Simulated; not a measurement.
**NH3S (triplet): wB97M-V, B2PLYP over a scan of the distance N1–H4 along a hydrogen transfer, cc-pVDZ**

How well do these functionals follow the top wave-function level for NH3S (triplet) over a scan of the distance N1–H4 along a hydrogen transfer?

Program: an electronic-structure code, Gaussian basis. Level of theory: cc-pVDZ, all electrons in the functionals, frozen cores in the correlation of double hybrids and RPA. These are calculated values, not measurements.

To be run: wB97M-V, B2PLYP, at 0.942 Å; 1.012 Å; 1.102 Å; 1.191 Å; 1.280 Å; 1.369 Å; 1.459 Å; 1.548 Å; 1.637 Å.

9 further runs of the same task are left out: 1 for a mislabelled method, 8 that didn't finish.

### Step 1. What is computed

The geometry derives from fragments relaxed apart (PBE0/def2-TZVP) and kept rigid, so it is no stationary point. A hydrogen atom is moved between rigid fragments.

5 atoms, charge 0, spin multiplicity 3.

Atoms are counted from 1 here; the program's logs count them from 0.

Bond lengths: N1–H2 1.012 Å, N1–H3 1.012 Å, N1–H4 1.012 Å. Angles: H2–N1–H3 107.1°, H2–N1–H4 107.1°, H3–N1–H4 107.1°.

No dispersion term is added; wB97M-V holds VV10 nonlocal correlation.

The geometry shown and the zero of energy belong to the point 1.012 Å. The yardstick, UCCSDT(Q), and other wave-function levels (R restricted, U unrestricted, valence and pair active spaces) come from earlier runs.

### Step 2. wB97M-V, 0.942 Å

Input file in.yaml:

```yaml
crystal:
  periodic: [false, false, false]
  atoms:
    - {symbol: N, position_ang: [-1.977580, -0.011611, -0.018071]}
    - {symbol: H, position_ang: [-2.274859, 0.956222, -0.018071]}
    - {symbol: H, position_ang: [-2.274859, -0.413910, 0.862188]}
    - {symbol: H, position_ang: [-1.035580, -0.011611, -0.018072]}
    - {symbol: S, position_ang: [1.039420, -0.011610, -0.018072]}
basis:
  gaussian: {orbitals: cc-pVDZ}
magnetization: {spin_polarized: true, initial_magnetization: 2}
hamiltonian: {xc: {name: wB97M-V}}
output: {orbitals: {seedname: orbitals}}
```

The run is started by

```sh
$ dft run in.yaml --threads 1 --pin off --events-out ev --progress --plain --max-ram 2393MiB
```

Standard output (excerpt; [...] marks lines left out):

```text
Functional definition: wB97M-V
  name "wB97M-V"
  cite "Mardirossian & Head-Gordon, J. Chem. Phys. 144, 214110 (2016) doi:10.1063/1.4952647"
  cite "Becke, J. Chem. Phys. 107, 8554 (1997) doi:10.1063/1.475007"
  cite "Vydrov & Van Voorhis, J. Chem. Phys. 133, 244103 (2010) doi:10.1063/1.3521275"
  # Of w^i u^j: cxij and so on, Table III.
[...]
  gx(w, u) = 1 - cx + cx01*u + cx10*w
  gss(w, u) = css00 + css04*u^4 + css10*w + css20*w^2 + css43*w^4*u^3
  gos(w, u) = cos00 + cos10*w + (cos20 + cos21*u)*w^2 + (cos60 + cos61*u)*w^6
[...]
      + integral(e_c_pw_mod_opposite_spin*gos(b97_w_opposite, b97_u_opposite)) + vv10(b, c)
456 factors; integrals over basis functions are off by at most 1.1e-3 eV
141 factors; integrals over basis functions are off by at most 1.0e-5 eV
[...]
mean field -12370.08280274 eV, -454.5921582575 hartree, gradient 4.3e-6 eV, S^2 2.002280; 3 other end points of the search recorded, 0 dependent functions left out
reference -12370.08283171 eV, -454.5921593219 hartree; 14, 12 occupied and 33, 35 virtual orbitals, 456 factors
Total energy: -12370.08283171 eV, -454.5921593219 hartree
```

It took 22 s on 1 thread of Arm Neoverse V2, shared host.

From the report: ⟨S²⟩ of the determinant 2.002 (pure triplet: 2.00).

### Step 3. wB97M-V, 1.012 Å

Input file in.yaml:

```yaml
crystal:
  periodic: [false, false, false]
  atoms:
    - {symbol: N, position_ang: [-1.979026, -0.011611, -0.018071]}
    - {symbol: H, position_ang: [-2.276306, 0.956222, -0.018071]}
    - {symbol: H, position_ang: [-2.276305, -0.413910, 0.862188]}
    - {symbol: H, position_ang: [-0.966566, -0.011611, -0.018072]}
    - {symbol: S, position_ang: [1.037974, -0.011610, -0.018072]}
basis:
  gaussian: {orbitals: cc-pVDZ}
magnetization: {spin_polarized: true, initial_magnetization: 2}
hamiltonian: {xc: {name: wB97M-V}}
output: {orbitals: {seedname: orbitals}}
```

Launched as before.

Standard output (excerpt; [...] marks lines left out):

```text
Functional definition: wB97M-V
  name "wB97M-V"
  cite "Mardirossian & Head-Gordon, J. Chem. Phys. 144, 214110 (2016) doi:10.1063/1.4952647"
  cite "Becke, J. Chem. Phys. 107, 8554 (1997) doi:10.1063/1.475007"
  cite "Vydrov & Van Voorhis, J. Chem. Phys. 133, 244103 (2010) doi:10.1063/1.3521275"
  # Of w^i u^j: cxij and so on, Table III.
[...]
  gx(w, u) = 1 - cx + cx01*u + cx10*w
  gss(w, u) = css00 + css04*u^4 + css10*w + css20*w^2 + css43*w^4*u^3
  gos(w, u) = cos00 + cos10*w + (cos20 + cos21*u)*w^2 + (cos60 + cos61*u)*w^6
[...]
      + integral(e_c_pw_mod_opposite_spin*gos(b97_w_opposite, b97_u_opposite)) + vv10(b, c)
456 factors; integrals over basis functions are off by at most 1.4e-3 eV
141 factors; integrals over basis functions are off by at most 1.0e-5 eV
[...]
mean field -12370.22440051 eV, -454.5973618795 hartree, gradient 1.7e-6 eV, S^2 2.002826; 3 other end points of the search recorded, 0 dependent functions left out
reference -12370.22442946 eV, -454.5973629434 hartree; 14, 12 occupied and 33, 35 virtual orbitals, 456 factors
Total energy: -12370.22442946 eV, -454.5973629434 hartree
```

It took 25 s on 1 thread of Arm Neoverse V2, shared host.

From the report: ⟨S²⟩ of the determinant 2.003 (pure triplet: 2.00).

### Step 4. wB97M-V, 1.102 Å

Input file in.yaml:

```yaml
crystal:
  periodic: [false, false, false]
  atoms:
    - {symbol: N, position_ang: [-1.980865, -0.011611, -0.018071]}
    - {symbol: H, position_ang: [-2.278144, 0.956222, -0.018071]}
    - {symbol: H, position_ang: [-2.278144, -0.413910, 0.862188]}
    - {symbol: H, position_ang: [-0.878865, -0.011611, -0.018072]}
    - {symbol: S, position_ang: [1.036135, -0.011610, -0.018072]}
basis:
  gaussian: {orbitals: cc-pVDZ}
magnetization: {spin_polarized: true, initial_magnetization: 2}
hamiltonian: {xc: {name: wB97M-V}}
output: {forces: true, orbitals: {seedname: orbitals}}
```

The command is unchanged.

Standard output (excerpt; [...] marks lines left out):

```text
Functional definition: wB97M-V
  name "wB97M-V"
  cite "Mardirossian & Head-Gordon, J. Chem. Phys. 144, 214110 (2016) doi:10.1063/1.4952647"
  cite "Becke, J. Chem. Phys. 107, 8554 (1997) doi:10.1063/1.475007"
  cite "Vydrov & Van Voorhis, J. Chem. Phys. 133, 244103 (2010) doi:10.1063/1.3521275"
  # Of w^i u^j: cxij and so on, Table III.
[...]
  gx(w, u) = 1 - cx + cx01*u + cx10*w
  gss(w, u) = css00 + css04*u^4 + css10*w + css20*w^2 + css43*w^4*u^3
  gos(w, u) = cos00 + cos10*w + (cos20 + cos21*u)*w^2 + (cos60 + cos61*u)*w^6
[...]
      + integral(e_c_pw_mod_opposite_spin*gos(b97_w_opposite, b97_u_opposite)) + vv10(b, c)
457 factors; integrals over basis functions are off by at most 1.7e-3 eV
141 factors; integrals over basis functions are off by at most 1.0e-5 eV
[...]
mean field -12370.10039660 eV, -454.5928048197 hartree, gradient 2.4e-8 eV, S^2 2.004453; 3 other end points of the search recorded, 0 dependent functions left out
[...]
reference -12370.10042553 eV, -454.5928058832 hartree; 14, 12 occupied and 33, 35 virtual orbitals, 457 factors
Total energy: -12370.10042553 eV, -454.5928058832 hartree
Atom 0 at    -1.980865    -0.011611    -0.018071 Å, force     1.888441    -0.471413    -0.733760 eV/Å
Atom 1 at    -2.278144     0.956222    -0.018071 Å, force     0.066530     0.456187     0.141363 eV/Å
Atom 2 at    -2.278144    -0.413910     0.862188 Å, force     0.066531    -0.061051     0.473670 eV/Å
Atom 3 at    -0.878865    -0.011611    -0.018072 Å, force    -2.592693     0.039183     0.060991 eV/Å
Atom 4 at     1.036135    -0.011610    -0.018072 Å, force     0.571191     0.037094     0.057736 eV/Å
Dipole moment:    -0.026628     0.163206     0.254032 e Å
```

It took 30 s on 1 thread of Arm Neoverse V2, shared host.

From the report: ⟨S²⟩ of the determinant 2.004 (pure triplet: 2.00).

From 1.012 Å: +2.9 kcal/mol.

### Step 5. wB97M-V, 1.191 Å

Input file in.yaml:

```yaml
crystal:
  periodic: [false, false, false]
  atoms:
    - {symbol: N, position_ang: [-1.982692, -0.011611, -0.018071]}
    - {symbol: H, position_ang: [-2.279971, 0.956222, -0.018071]}
    - {symbol: H, position_ang: [-2.279971, -0.413910, 0.862188]}
    - {symbol: H, position_ang: [-0.791692, -0.011611, -0.018072]}
    - {symbol: S, position_ang: [1.034308, -0.011610, -0.018072]}
basis:
  gaussian: {orbitals: cc-pVDZ}
magnetization: {spin_polarized: true, initial_magnetization: 2}
hamiltonian: {xc: {name: wB97M-V}}
output: {forces: true, orbitals: {seedname: orbitals}}
```

The command is unchanged.

Standard output (excerpt; [...] marks lines left out):

```text
Functional definition: wB97M-V
  name "wB97M-V"
  cite "Mardirossian & Head-Gordon, J. Chem. Phys. 144, 214110 (2016) doi:10.1063/1.4952647"
  cite "Becke, J. Chem. Phys. 107, 8554 (1997) doi:10.1063/1.475007"
  cite "Vydrov & Van Voorhis, J. Chem. Phys. 133, 244103 (2010) doi:10.1063/1.3521275"
  # Of w^i u^j: cxij and so on, Table III.
[...]
  gx(w, u) = 1 - cx + cx01*u + cx10*w
  gss(w, u) = css00 + css04*u^4 + css10*w + css20*w^2 + css43*w^4*u^3
  gos(w, u) = cos00 + cos10*w + (cos20 + cos21*u)*w^2 + (cos60 + cos61*u)*w^6
[...]
      + integral(e_c_pw_mod_opposite_spin*gos(b97_w_opposite, b97_u_opposite)) + vv10(b, c)
460 factors; integrals over basis functions are off by at most 1.1e-3 eV
141 factors; integrals over basis functions are off by at most 1.0e-5 eV
[...]
mean field -12369.81684941 eV, -454.5823846529 hartree, gradient 1.7e-8 eV, S^2 2.008156; 3 other end points of the search recorded, 0 dependent functions left out
[...]
reference -12369.81687834 eV, -454.5823857159 hartree; 14, 12 occupied and 33, 35 virtual orbitals, 460 factors
Total energy: -12369.81687834 eV, -454.5823857159 hartree
Atom 0 at    -1.982692    -0.011611    -0.018071 Å, force     2.906291    -0.590956    -0.919831 eV/Å
Atom 1 at    -2.279971     0.956222    -0.018071 Å, force     0.118233     0.547819     0.183053 eV/Å
Atom 2 at    -2.279971    -0.413910     0.862188 Å, force     0.118233    -0.061223     0.574340 eV/Å
Atom 3 at    -0.791692    -0.011611    -0.018072 Å, force    -3.511391     0.056589     0.088083 eV/Å
Atom 4 at     1.034308    -0.011610    -0.018072 Å, force     0.368633     0.047771     0.074355 eV/Å
Dipole moment:    -0.107237     0.164080     0.255392 e Å
```

It took 22 s on 1 thread of Arm Neoverse V2, shared host.

From the report: ⟨S²⟩ of the determinant 2.008 (pure triplet: 2.00).

From 1.012 Å: +9.4 kcal/mol.

### Step 6. wB97M-V, 1.280 Å

Input file in.yaml:

```yaml
crystal:
  periodic: [false, false, false]
  atoms:
    - {symbol: N, position_ang: [-1.984519, -0.011611, -0.018071]}
    - {symbol: H, position_ang: [-2.281799, 0.956222, -0.018071]}
    - {symbol: H, position_ang: [-2.281798, -0.413910, 0.862188]}
    - {symbol: H, position_ang: [-0.704519, -0.011611, -0.018072]}
    - {symbol: S, position_ang: [1.032481, -0.011610, -0.018072]}
basis:
  gaussian: {orbitals: cc-pVDZ}
magnetization: {spin_polarized: true, initial_magnetization: 2}
hamiltonian: {xc: {name: wB97M-V}}
output: {forces: true, orbitals: {seedname: orbitals}}
```

Launched as before.

Standard output (excerpt; [...] marks lines left out):

```text
Functional definition: wB97M-V
  name "wB97M-V"
  cite "Mardirossian & Head-Gordon, J. Chem. Phys. 144, 214110 (2016) doi:10.1063/1.4952647"
  cite "Becke, J. Chem. Phys. 107, 8554 (1997) doi:10.1063/1.475007"
  cite "Vydrov & Van Voorhis, J. Chem. Phys. 133, 244103 (2010) doi:10.1063/1.3521275"
  # Of w^i u^j: cxij and so on, Table III.
[...]
  gx(w, u) = 1 - cx + cx01*u + cx10*w
  gss(w, u) = css00 + css04*u^4 + css10*w + css20*w^2 + css43*w^4*u^3
  gos(w, u) = cos00 + cos10*w + (cos20 + cos21*u)*w^2 + (cos60 + cos61*u)*w^6
[...]
      + integral(e_c_pw_mod_opposite_spin*gos(b97_w_opposite, b97_u_opposite)) + vv10(b, c)
462 factors; integrals over basis functions are off by at most 1.1e-3 eV
141 factors; integrals over basis functions are off by at most 1.0e-5 eV
[...]
mean field -12369.51905317 eV, -454.5714408430 hartree, gradient 1.6e-8 eV, S^2 2.014082; 3 other end points of the search recorded, 0 dependent functions left out
[...]
reference -12369.51908208 eV, -454.5714419053 hartree; 14, 12 occupied and 33, 35 virtual orbitals, 462 factors
Total energy: -12369.51908208 eV, -454.5714419053 hartree
Atom 0 at    -1.984519    -0.011611    -0.018071 Å, force     2.812783    -0.685934    -1.067665 eV/Å
Atom 1 at    -2.281799     0.956222    -0.018071 Å, force     0.107203     0.647438     0.228129 eV/Å
Atom 2 at    -2.281798    -0.413910     0.862188 Å, force     0.107204    -0.061634     0.683681 eV/Å
Atom 3 at    -0.704519    -0.011611    -0.018072 Å, force    -2.959739     0.038755     0.060324 eV/Å
Atom 4 at     1.032481    -0.011610    -0.018072 Å, force    -0.067450     0.061375     0.095531 eV/Å
Dipole moment:    -0.237368     0.165269     0.257243 e Å
```

It took 30 s on 1 thread of Arm Neoverse V2, shared host.

From the report: ⟨S²⟩ of the determinant 2.014 (pure triplet: 2.00).

From 1.012 Å: +16.3 kcal/mol.

### Step 7. wB97M-V, 1.369 Å

Input file in.yaml:

```yaml
crystal:
  periodic: [false, false, false]
  atoms:
    - {symbol: N, position_ang: [-1.986346, -0.011611, -0.018071]}
    - {symbol: H, position_ang: [-2.283626, 0.956222, -0.018071]}
    - {symbol: H, position_ang: [-2.283625, -0.413910, 0.862188]}
    - {symbol: H, position_ang: [-0.617346, -0.011611, -0.018072]}
    - {symbol: S, position_ang: [1.030654, -0.011610, -0.018072]}
basis:
  gaussian: {orbitals: cc-pVDZ}
magnetization: {spin_polarized: true, initial_magnetization: 2}
hamiltonian: {xc: {name: wB97M-V}}
output: {forces: true, orbitals: {seedname: orbitals}}
```

Launched as before.

Standard output (excerpt; [...] marks lines left out):

```text
Functional definition: wB97M-V
  name "wB97M-V"
  cite "Mardirossian & Head-Gordon, J. Chem. Phys. 144, 214110 (2016) doi:10.1063/1.4952647"
  cite "Becke, J. Chem. Phys. 107, 8554 (1997) doi:10.1063/1.475007"
  cite "Vydrov & Van Voorhis, J. Chem. Phys. 133, 244103 (2010) doi:10.1063/1.3521275"
  # Of w^i u^j: cxij and so on, Table III.
[...]
  gx(w, u) = 1 - cx + cx01*u + cx10*w
  gss(w, u) = css00 + css04*u^4 + css10*w + css20*w^2 + css43*w^4*u^3
  gos(w, u) = cos00 + cos10*w + (cos20 + cos21*u)*w^2 + (cos60 + cos61*u)*w^6
[...]
      + integral(e_c_pw_mod_opposite_spin*gos(b97_w_opposite, b97_u_opposite)) + vv10(b, c)
460 factors; integrals over basis functions are off by at most 1.7e-3 eV
141 factors; integrals over basis functions are off by at most 1.0e-5 eV
[...]
mean field -12369.32019055 eV, -454.5641327762 hartree, gradient 1.3e-8 eV, S^2 2.017215; 3 other end points of the search recorded, 0 dependent functions left out
[...]
reference -12369.32021943 eV, -454.5641338378 hartree; 14, 12 occupied and 33, 35 virtual orbitals, 460 factors
Total energy: -12369.32021943 eV, -454.5641338378 hartree
Atom 0 at    -1.986346    -0.011611    -0.018071 Å, force     2.029529    -0.725712    -1.129580 eV/Å
Atom 1 at    -2.283626     0.956222    -0.018071 Å, force     0.010065     0.733592     0.259394 eV/Å
Atom 2 at    -2.283625    -0.413910     0.862188 Å, force     0.010065    -0.069009     0.775036 eV/Å
Atom 3 at    -0.617346    -0.011611    -0.018072 Å, force    -1.421115    -0.011427    -0.017785 eV/Å
Atom 4 at     1.030654    -0.011610    -0.018072 Å, force    -0.628544     0.072556     0.112935 eV/Å
Dipole moment:    -0.403232     0.166234     0.258745 e Å
```

Run time: 32 s. Hardware: 1 thread of Arm Neoverse V2, shared host.

From the report: ⟨S²⟩ of the determinant 2.017 (pure triplet: 2.00).

From 1.012 Å: +20.9 kcal/mol.

### Step 8. wB97M-V, 1.459 Å

Input file in.yaml:

```yaml
crystal:
  periodic: [false, false, false]
  atoms:
    - {symbol: N, position_ang: [-1.988194, -0.011611, -0.018071]}
    - {symbol: H, position_ang: [-2.285474, 0.956222, -0.018071]}
    - {symbol: H, position_ang: [-2.285473, -0.413910, 0.862188]}
    - {symbol: H, position_ang: [-0.529194, -0.011611, -0.018072]}
    - {symbol: S, position_ang: [1.028806, -0.011610, -0.018072]}
basis:
  gaussian: {orbitals: cc-pVDZ}
magnetization: {spin_polarized: true, initial_magnetization: 2}
hamiltonian: {xc: {name: wB97M-V}}
output: {forces: true, orbitals: {seedname: orbitals}}
```

Launched as before.

Standard output (excerpt; [...] marks lines left out):

```text
Functional definition: wB97M-V
  name "wB97M-V"
  cite "Mardirossian & Head-Gordon, J. Chem. Phys. 144, 214110 (2016) doi:10.1063/1.4952647"
  cite "Becke, J. Chem. Phys. 107, 8554 (1997) doi:10.1063/1.475007"
  cite "Vydrov & Van Voorhis, J. Chem. Phys. 133, 244103 (2010) doi:10.1063/1.3521275"
  # Of w^i u^j: cxij and so on, Table III.
[...]
  gx(w, u) = 1 - cx + cx01*u + cx10*w
  gss(w, u) = css00 + css04*u^4 + css10*w + css20*w^2 + css43*w^4*u^3
  gos(w, u) = cos00 + cos10*w + (cos20 + cos21*u)*w^2 + (cos60 + cos61*u)*w^6
[...]
      + integral(e_c_pw_mod_opposite_spin*gos(b97_w_opposite, b97_u_opposite)) + vv10(b, c)
461 factors; integrals over basis functions are off by at most 1.4e-3 eV
141 factors; integrals over basis functions are off by at most 1.0e-5 eV
[...]
mean field -12369.26229194 eV, -454.5620050418 hartree, gradient 1.0e-8 eV, S^2 2.013598; 3 other end points of the search recorded, 0 dependent functions left out
[...]
reference -12369.26232082 eV, -454.5620061031 hartree; 14, 12 occupied and 33, 35 virtual orbitals, 461 factors
Total energy: -12369.26232082 eV, -454.5620061031 hartree
Atom 0 at    -1.988194    -0.011611    -0.018071 Å, force     1.151304    -0.709785    -1.104788 eV/Å
Atom 1 at    -2.285474     0.956222    -0.018071 Å, force    -0.131748     0.781083     0.264775 eV/Å
Atom 2 at    -2.285473    -0.413910     0.862188 Å, force    -0.131748    -0.083855     0.820466 eV/Å
Atom 3 at    -0.529194    -0.011611    -0.018072 Å, force     0.011690    -0.060897    -0.094787 eV/Å
Atom 4 at     1.028806    -0.011610    -0.018072 Å, force    -0.899498     0.073455     0.114333 eV/Å
Dipole moment:    -0.532933     0.166741     0.259534 e Å
```

Wall time 41 s (1 thread of Arm Neoverse V2, shared host).

From the report: ⟨S²⟩ of the determinant 2.014 (pure triplet: 2.00).

From 1.012 Å: +22.2 kcal/mol.

### Step 9. wB97M-V, 1.548 Å

Input file in.yaml:

```yaml
crystal:
  periodic: [false, false, false]
  atoms:
    - {symbol: N, position_ang: [-1.990021, -0.011611, -0.018071]}
    - {symbol: H, position_ang: [-2.287301, 0.956222, -0.018071]}
    - {symbol: H, position_ang: [-2.287300, -0.413910, 0.862188]}
    - {symbol: H, position_ang: [-0.442021, -0.011611, -0.018072]}
    - {symbol: S, position_ang: [1.026979, -0.011610, -0.018072]}
basis:
  gaussian: {orbitals: cc-pVDZ}
magnetization: {spin_polarized: true, initial_magnetization: 2}
hamiltonian: {xc: {name: wB97M-V}}
output: {orbitals: {seedname: orbitals}}
```

Same command.

Standard output (excerpt; [...] marks lines left out):

```text
Functional definition: wB97M-V
  name "wB97M-V"
  cite "Mardirossian & Head-Gordon, J. Chem. Phys. 144, 214110 (2016) doi:10.1063/1.4952647"
  cite "Becke, J. Chem. Phys. 107, 8554 (1997) doi:10.1063/1.475007"
  cite "Vydrov & Van Voorhis, J. Chem. Phys. 133, 244103 (2010) doi:10.1063/1.3521275"
  # Of w^i u^j: cxij and so on, Table III.
[...]
  gx(w, u) = 1 - cx + cx01*u + cx10*w
  gss(w, u) = css00 + css04*u^4 + css10*w + css20*w^2 + css43*w^4*u^3
  gos(w, u) = cos00 + cos10*w + (cos20 + cos21*u)*w^2 + (cos60 + cos61*u)*w^6
[...]
      + integral(e_c_pw_mod_opposite_spin*gos(b97_w_opposite, b97_u_opposite)) + vv10(b, c)
462 factors; integrals over basis functions are off by at most 1.3e-3 eV
141 factors; integrals over basis functions are off by at most 1.0e-5 eV
[...]
mean field -12369.29045676 eV, -454.5630400796 hartree, gradient 3.8e-6 eV, S^2 2.008902; 2 other end points of the search recorded, 0 dependent functions left out
reference -12369.29048564 eV, -454.5630411412 hartree; 14, 12 occupied and 33, 35 virtual orbitals, 462 factors
Total energy: -12369.29048564 eV, -454.5630411412 hartree
```

It took 33 s on 1 thread of Arm Neoverse V2, shared host.

From the report: ⟨S²⟩ of the determinant 2.009 (pure triplet: 2.00).

From 1.012 Å: +21.5 kcal/mol.

### Step 10. wB97M-V, 1.637 Å

Input file in.yaml:

```yaml
crystal:
  periodic: [false, false, false]
  atoms:
    - {symbol: N, position_ang: [-1.991848, -0.011611, -0.018071]}
    - {symbol: H, position_ang: [-2.289128, 0.956222, -0.018071]}
    - {symbol: H, position_ang: [-2.289127, -0.413910, 0.862188]}
    - {symbol: H, position_ang: [-0.354848, -0.011611, -0.018072]}
    - {symbol: S, position_ang: [1.025152, -0.011610, -0.018072]}
basis:
  gaussian: {orbitals: cc-pVDZ}
magnetization: {spin_polarized: true, initial_magnetization: 2}
hamiltonian: {xc: {name: wB97M-V}}
output: {orbitals: {seedname: orbitals}}
```

Launched as before.

Standard output (excerpt; [...] marks lines left out):

```text
Functional definition: wB97M-V
  name "wB97M-V"
  cite "Mardirossian & Head-Gordon, J. Chem. Phys. 144, 214110 (2016) doi:10.1063/1.4952647"
  cite "Becke, J. Chem. Phys. 107, 8554 (1997) doi:10.1063/1.475007"
  cite "Vydrov & Van Voorhis, J. Chem. Phys. 133, 244103 (2010) doi:10.1063/1.3521275"
  # Of w^i u^j: cxij and so on, Table III.
[...]
  gx(w, u) = 1 - cx + cx01*u + cx10*w
  gss(w, u) = css00 + css04*u^4 + css10*w + css20*w^2 + css43*w^4*u^3
  gos(w, u) = cos00 + cos10*w + (cos20 + cos21*u)*w^2 + (cos60 + cos61*u)*w^6
[...]
      + integral(e_c_pw_mod_opposite_spin*gos(b97_w_opposite, b97_u_opposite)) + vv10(b, c)
463 factors; integrals over basis functions are off by at most 1.5e-3 eV
141 factors; integrals over basis functions are off by at most 1.0e-5 eV
[...]
mean field -12369.30333887 eV, -454.5635134884 hartree, gradient 3.5e-6 eV, S^2 2.006201; 2 other end points of the search recorded, 0 dependent functions left out
reference -12369.30336777 eV, -454.5635145505 hartree; 14, 12 occupied and 33, 35 virtual orbitals, 463 factors
Total energy: -12369.30336777 eV, -454.5635145505 hartree
```

Wall time 33 s (1 thread of Arm Neoverse V2, shared host).

From the report: ⟨S²⟩ of the determinant 2.006 (pure triplet: 2.00).

From 1.012 Å: +21.2 kcal/mol.

(Continued in part 2 of 2.)
